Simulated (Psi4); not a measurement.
**B3LYP/def2-TZVPP run of CH3Cl (chloromethane)**

Aim: the energy change on altering one bond length of CH3Cl (chloromethane) at B3LYP/def2-TZVPP, from 2 runs. 

The calculation is run with Psi4 1.11.

1 further run of the same task is left out (it didn't finish).

**Measured values to compare with.**

From NIST CCCBDB, for the gas: dipole moment 1.87 D.

How close the calculation comes is told below.

### 1 The molecule

CH3Cl has 5 atoms, charge 0, and is taken as a singlet. As SMILES, `CCl`. Geometry: relaxed at PBE0-D4/def2-TZVP.

Bond lengths: C1–Cl2 1.773 Å, C1–H3 1.087 Å, C1–H4 1.088 Å, C1–H5 1.088 Å. Angles: Cl2–C1–H3 108.7°, Cl2–C1–H4 108.7°, Cl2–C1–H5 108.6°, H3–C1–H4 110.3°, H3–C1–H5 110.3°, H4–C1–H5 110.3°.

### 2 A single-point energy at B3LYP/def2-TZVPP

Input file calc.inp:

```
memory 1.6 GB

molecule {
  0 1
  C
  Cl 1 r2
  H 1 r3 2 a3
  H 1 r4 3 a4 2 d4
  H 1 r5 3 a5 4 d5

  r2 = 1.77297
  r3 = 1.087452
  a3 = 108.65498
  r4 = 1.087548
  a4 = 110.28018
  d4 = 118.98597
  r5 = 1.087527
  a5 = 110.28189
  d5 = 122.03188
  symmetry c1
}

set basis def2-TZVPP
set reference rks
set puream true
set e_convergence 1e-09
set d_convergence 1e-08
set scf_type pk
set dft_radial_points 99
set dft_spherical_points 590

energy("b3lyp")
```

Command:

```bash
$ psi4 calc.inp calc.out -n 1
```

calc.out (excerpt; [...] marks lines left out):

```text
[...]
  Running in c1 symmetry.
[...]
  Nuclear repulsion =   51.538279347123733
[...]
  Multiplicity = 1
[...]
  Nalpha       = 13
  Nbeta        = 13
[...]
    Number of basis functions: 115
[...]
   @RKS iter   1:  -499.97965934032084   -1.58716e-01   5.50220e-03 DIIS/ADIIS
[...]
   @RKS iter  10:  -500.15863606504018   -1.70530e-12   2.21428e-09 DIIS
[...]
    Orbital Energies [Eh]
    ---------------------
    Doubly Occupied:
       1A   -101.512660     2A    -10.228164     3A     -9.445109
       4A     -7.206842     5A     -7.197841     6A     -7.197840
       7A     -0.855515     8A     -0.679191     9A     -0.454527
      10A     -0.454503    11A     -0.417749    12A     -0.299716
      13A     -0.299711
[...]
  @RKS Final Energy:  -500.15863606504018
   => Energetics <=
    Nuclear Repulsion Energy =             51.5382793471237335
    One-Electron Energy =                -790.9100179056254092
    Two-Electron Energy =                 267.2756145188754431
    DFT Exchange-Correlation Energy =     -28.0625120254139553
    Empirical Dispersion Energy =           0.0000000000000000
    VV10 Nonlocal Energy =                  0.0000000000000000
    Total Energy =                       -500.1586360650401843
[...]
 Multipole Moments:
 ------------------------------------------------------------------------------------
     Multipole            Electronic (a.u.)      Nuclear  (a.u.)        Total (a.u.)
 ------------------------------------------------------------------------------------
 L = 1.  Multiply by 2.5417464519 to convert [e a0] to [Debye]
 Dipole X            :          0.0000004            0.0000053            0.0000057
 Dipole Y            :          0.0001975           -0.0002127           -0.0000152
 Dipole Z            :          4.1754172           -4.9138213           -0.7384041
 Magnitude           :                                                    0.7384041
[...]
```

Wall time 24 s (1 thread of Intel Xeon Platinum 8259CL at 2.50GHz (Skylake/Cascade Lake), shared host); peak memory 0.67 GiB.

### 3 The distorted shape: energy and gradient at B3LYP/def2-TZVPP

Input file calc.inp:

```
memory 1600 MB

molecule system {
  C     -0.038947     0.372715    -0.345416
  Cl     1.551353     0.071915    -1.069216
  H     -0.284800    -0.715400     0.844700
  H     -0.798047     0.265615    -1.116816
  H     -0.051847     1.382415     0.058384
  symmetry c1
  no_reorient
  no_com
}

set {
  basis def2-TZVPP
  puream true
  e_convergence 1e-09
  d_convergence 1e-08
  scf_type pk
  dft_radial_points 99
  dft_spherical_points 590
}

e, wfn = gradient("b3lyp", return_wfn=True)
oeprop(wfn, "MULLIKEN_CHARGES", "MAYER_INDICES", "WIBERG_LOWDIN_INDICES", title="B3LYP")
print_variables()
```

Command:

```bash
$ psi4 calc.inp calc.out -n 1
```

calc.out (excerpt; [...] marks lines left out):

```text
[...]
  Running in c1 symmetry.
[...]
  Nuclear repulsion =   49.878094307413228
[...]
  Multiplicity = 1
[...]
  Nalpha       = 13
  Nbeta        = 13
[...]
    Number of basis functions: 115
[...]
   @RKS iter   1:  -499.89380850090481   -2.08040e-01   5.38598e-03 DIIS/ADIIS
[...]
   @RKS iter  11:  -500.08383218456947   -2.33058e-12   2.43279e-09 DIIS
[...]
    Orbital Energies [Eh]
    ---------------------
    Doubly Occupied:
       1A   -101.523206     2A    -10.267996     3A     -9.455156
       4A     -7.216909     5A     -7.208137     6A     -7.207728
       7A     -0.859006     8A     -0.664491     9A     -0.461195
      10A     -0.429550    11A     -0.386934    12A     -0.306800
      13A     -0.291747
[...]
  @RKS Final Energy:  -500.08383218456947
   => Energetics <=
    Nuclear Repulsion Energy =             49.8780943074132281
    One-Electron Energy =                -787.4571896433322991
    Two-Electron Energy =                 265.4477297824457196
    DFT Exchange-Correlation Energy =     -27.9524666310961187
    Empirical Dispersion Energy =           0.0000000000000000
    VV10 Nonlocal Energy =                  0.0000000000000000
    Total Energy =                       -500.0838321845694736
[...]
 Multipole Moments:
 ------------------------------------------------------------------------------------
     Multipole            Electronic (a.u.)      Nuclear  (a.u.)        Total (a.u.)
 ------------------------------------------------------------------------------------
 L = 1.  Multiply by 2.5417464519 to convert [e a0] to [Debye]
 Dipole X            :        -47.7858597           47.2518931           -0.5339666
 Dipole Y            :         -8.0747289            8.2986850            0.2239562
 Dipole Z            :         38.7954611          -38.6692767            0.1261843
 Magnitude           :                                                    0.5926206
[...]
  -Total Gradient:
     Atom            X                  Y                   Z
    ------   -----------------  -----------------  -----------------
       1        0.006771322892     0.046176783059    -0.048168192622
       2        0.002151757066     0.000778198391    -0.002101181553
       3       -0.010059258930    -0.060962091875     0.064317287858
       4        0.000795192626     0.007353484982    -0.006657954095
       5        0.000341014402     0.006653534707    -0.007389891457
[...]
```

It took 34 s on 1 thread of Intel Xeon Platinum 8259CL at 2.50GHz (Skylake/Cascade Lake), shared host; peak memory 0.68 GiB.

### 4 Outcome

At B3LYP/def2-TZVPP:

| quantity | value |
| --- | --- |
| first shape: total energy | -500.15864 Eh |
| first shape: dipole moment | 1.88 D |
| first shape: HOMO energy | -8.16 eV |
| first shape: LUMO energy | 0.51 eV |
| first shape: HOMO–LUMO gap | 8.66 eV |
| distorted shape: total energy | -500.08383 Eh |
| distorted shape: dipole moment | 1.51 D |
| distorted shape: HOMO energy | -7.94 eV |
| distorted shape: LUMO energy | -1.12 eV |
| distorted shape: HOMO–LUMO gap | 6.81 eV |
| distorted shape: largest force on an atom | 4.586 eV/Å |
| energy change with the C1–H3 bond stretched from 1.087 to 1.631 Å | 2.036 eV |

What this shows: With the C1–H3 bond stretched from 1.087 to 1.631 Å the energy rises by 2.04 eV (47 kcal/mol). The first shape isn't relaxed at this level, so the change isn't measured from a minimum. Experiment gives 1.87 D for the dipole moment (NIST CCCBDB), so the computed value is within 0.01 D. Mulliken charges (distorted shape) run from -0.23 on C1 to +0.15 on H5; they depend strongly on the basis.
